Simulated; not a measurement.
**BeF+ (triplet): inputs that go wrong at distance F1–Be2 = 1.909 Å**

3 inputs are run for BeF+ (triplet) as typed; the log has to tell whether the result can be used and what must change.

The runs use an electronic-structure code, Gaussian basis; the settings change from run to run.

**1. The system**

The geometry derives from a PBE0/def2-TZVP stationary point (not a proven minimum). One bond is set to the value named and the two fragments are kept rigid.

2 atoms, charge 1, spin multiplicity 3.

Atoms are counted from 1 here; the program's logs count them from 0.

No contacts short enough for the rule that draws bonds.

**2. Input 1**

Contents of in.yaml:

```yaml
crystal:
  periodic: [false, false, false]
  atoms:
    - {symbol: F, position_ang: [0.000000, 0.000000, 0.000000]}
    - {symbol: Be, position_ang: [0.000000, 0.000000, 1.908700]}
basis:
  gaussian: {orbitals: cc-pVDZ, point_charges: [{charge: 1.00, position_ang: [4.575, -0.333, -0.074]}]}
total_charge: 1
magnetization: {spin_polarized: false, initial_magnetization: 2}
correlation: {method: sc_nevpt2, electrons: all, active_space: {window: {electrons: 4, orbitals: 4}, places: [1, 2]}}
```

Started as:

```console
> dft run in.yaml --threads 1 --pin off --events-out ev --progress --plain --max-ram 2393MiB
```

Standard output:

```text
Error: invalid value for `correlation.active_space`: name one of window, places and ras
```

Wall time 0.03 s (1 thread of Intel Xeon at 2.50GHz, shared host).

Diagnosis: The run was refused. The active space is defined twice. Fix: keep one definition.

**3. Input 2**

Contents of in.yaml:

```yaml
crystal:
  periodic: [false, false, false]
  atoms:
    - {symbol: F, position_ang: [0.000000, 0.000000, 0.000000]}
    - {symbol: Be, position_ang: [0.000000, 0.000000, 1.908700]}
basis:
  gaussian: {orbitals: aug-cc-pVTZ}
total_charge: 1
magnetization: {spin_polarized: false, initial_magnetization: 2}
correlation: {method: fci, electrons: all}
```

Same command.

Standard output:

```text
Functional definition: HF
  name "HF"
  cite "Fock, Z. Phys. 61, 126 (1930) doi:10.1007/BF01340294"
  parent pbe
  exchange = exact_x
  correlation = 0
1021 factors; integrals over basis functions are off by at most 1.8e-7 eV
mean field evaluation 1: about -3091.2584 eV, gradient 3.7e1 eV
mean field evaluation 2: about -3091.2573 eV, gradient 3.7e1 eV
mean field evaluation 4: about -3093.5567 eV, gradient 1.7e0 eV
mean field evaluation 8: about -3093.5945 eV, gradient 2.0e-1 eV
mean field evaluation 16: about -3093.5949 eV, gradient 1.9e-1 eV
mean field evaluation 32: about -3093.1371 eV, gradient 2.9e0 eV
mean field -3093.59506860 eV, -113.6875218571 hartree, gradient 1.7e-6 eV, S^2 2.000000; 8 other end points of the search recorded, 0 dependent functions left out
mean field evaluation 64: about -3093.7349 eV, gradient 2.3e-3 eV
reference -3093.59506860 eV, -113.6875218571 hartree; 7, 5 occupied and 85, 87 virtual orbitals, 1021 factors
Error: with its determinants' occupation strings, the run needs 46.98 GiB of memory, and 2.33 GiB are given
refused for memory
```

Wall time 17 s (1 thread of Intel Xeon at 2.50GHz, shared host); peak memory 0.34 GiB.

**Diagnosis.** The run was refused for memory. The method is too large for the memory allowed. Cure: freeze cores, shrink the basis or take a lower level.

**4. Input 3**

Contents of in.yaml:

```yaml
crystal:
  periodic: [false, false, false]
  atoms:
    - {symbol: F, position_ang: [0.000000, 0.000000, 0.000000]}
    - {symbol: Be, position_ang: [0.000000, 0.000000, 1.908700]}
basis:
  gaussian: {orbitals: def2-SVP, fitting: {mean_field: def2-universal-jkfit}}
total_charge: 1
magnetization: {spin_polarized: false, initial_magnetization: 2}
correlation: {method: fic_mrcisd_q, electrons: all, active_space: {window: {electrons: 4, orbitals: 4}, states: [{multiplicity: 3, irrep: T2g, weights: [1]}]}}
accuracy: high
```

Launched as before.

Standard output:

```text
Functional definition: HF
  name "HF"
  cite "Fock, Z. Phys. 61, 126 (1930) doi:10.1007/BF01340294"
  parent pbe
  exchange = exact_x
  correlation = 0
128 factors; integrals over basis functions are off by at most 8.8e-2 eV
mean field evaluation 1: about -3087.7373 eV, gradient 3.0e1 eV
mean field evaluation 2: about -3089.3190 eV, gradient 1.5e1 eV
mean field evaluation 4: about -3089.8021 eV, gradient 4.7e-1 eV
mean field evaluation 8: about -3089.7101 eV, gradient 5.7e0 eV
mean field evaluation 16: about -3088.9369 eV, gradient 7.0e-1 eV
mean field evaluation 32: about -3088.8532 eV, gradient 1.9e-1 eV
mean field -3089.80652413 eV, -113.5482954156 hartree, gradient 1.8e-8 eV, S^2 2.000000; 8 other end points of the search recorded, 0 dependent functions left out
reference -3089.80652413 eV, -113.5482954156 hartree; 7, 5 occupied and 16, 18 virtual orbitals, 128 factors
Error: the irrep T2g is not accepted for these orbitals, which take A1, B1, B2, A2, or 1 to 4
```

It took 0.74 s on 1 thread of Intel Xeon at 2.50GHz, shared host.

**Diagnosis.** The run stopped with an error. The symmetry label isn't in the molecule's group. Fix: name an irrep that the log lists.

**5. Summary**

```
input                   level                ended                                             cause    time
    1     NEVPT2(4,4)/cc-pVDZ              refused                 the active space is defined twice  0.03 s
    2         FCI/aug-cc-pVTZ        out of memory    the method is too large for the memory allowed    17 s
    3  MRCISD+Q(4,4)/def2-SVP  stopped by an error  the symmetry label isn't in the molecule's group  0.74 s
```

1 refused, 1 out of memory, 1 stopped by an error.
